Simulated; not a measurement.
Ca (fcc (Cu type), Fm-3m) is relaxed with plane-wave PAW r²SCAN. What lattice parameters of the conventional cell result?

a = 5.567 Å.

Measured, for comparison: a (Å) 5.553 [static lattice; 0 K; as given in Gábor I. Csonka, John P. Perdew, Adrienn Ruzsinszky et al., Physical Review B (2009), arXiv:0903.4037] against 5.567. The calculation is for a static lattice.

The cell was relaxed with r²SCAN under the symmetry of its start; phonons on a q-mesh show no instability.

Potentials: the later of the program's two PAW sets.
